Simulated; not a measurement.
## Data sheet: PbO₂ (DFT)

PbO2:
```xyz
6
Lattice="5.0815 0.0000 0.0000 0.0000 5.0815 0.0000 0.0000 0.0000 3.4436" Properties=species:S:1:pos:R:3 pbc="T T T"
Pb     0.0000     0.0000     0.0000
Pb     2.5408     2.5408     1.7218
O      1.5649     1.5649     0.0000
O      3.5167     3.5167     0.0000
O      0.9759     4.1056     1.7218
O      4.1056     0.9759     1.7218
```

Space group P4_2/mnm (No. 136), rutile; conventional cell a = b = 5.082 Å, c = 3.444 Å, α = β = γ = 90.00°.

Method: plane-wave PAW PBE. Structure relaxed to zero pressure with the same functional. Other levels are named where they apply.

### Cell and energy

```yaml
volume_per_atom: 14.82 Å³
density: 8.93 g/cm³
Formation energy from the elements (no fitted shifts): -0.77 eV/atom
```

### Electronic structure

```yaml
electronic_character: metallic (no gap)
Density of states at the Fermi level: 0.06 states/eV per atom (mean over ±0.08 eV)
Gap with spin–orbit coupling: none (metallic)
```

### Mechanics

```yaml
Bulk modulus (Birch–Murnaghan fit): 105 GPa
Pressure derivative B′: 6.2
Elastic constants (relaxed ions, GPa): C11 = 119, C12 = 93.2, C13 = 98.4, C33 = 236, C44 = 39.3, C66 = 122
mechanical_stability: stable (all eigenvalues of C positive)
hill_bulk_and_shear_moduli: 111 and 41.9 GPa
Young's modulus: 112 GPa
Poisson's ratio: 0.33
debye_temperature_from_the_elastic_constants: 294 K
```

### Phonons

```yaml
highest_zone_centre_frequency: 578 cm⁻¹
zone_centre_stability: no imaginary mode at Γ
```

### Charges

```yaml
bader_charges: Pb +2.04, O -1.02 e
```

Measured values beside these (the calculation is for a static lattice, so differences also hold thermal and zero-point effects unless the basis says static lattice):

| quantity | measured | PBE | basis and source |
|---|---|---|---|
| a (Å) | 4.958 | 5.082 | room temperature; as given in Zenji Hiroi, Progress in Solid State Chemistry (2015), arXiv:1503.02262 |
| c (Å) | 3.388 | 3.444 | room temperature; as given in Zenji Hiroi, Progress in Solid State Chemistry (2015), arXiv:1503.02262 |
| ΔH_f (eV/atom) | -0.95 | -0.77 | room temperature; 298 K; as given in arXiv:1811.08952 |

The cell was relaxed with PBE under the symmetry of its start. As this level gives no gap, shear constants depend on the k-mesh and smearing (Fermi–Dirac, 0.1 eV here). As this level gives no gap, phonon frequencies hold no LO–TO term and depend on the k-mesh and smearing (Fermi–Dirac, 0.1 eV here). The references are the lowest solids computed at this level, not always the standard phases (solids in place of the gases). Scalar-relativistic: spin–orbit coupling is off unless named, which matters more the heavier the elements.

Potentials: the later of the program's two PAW sets.
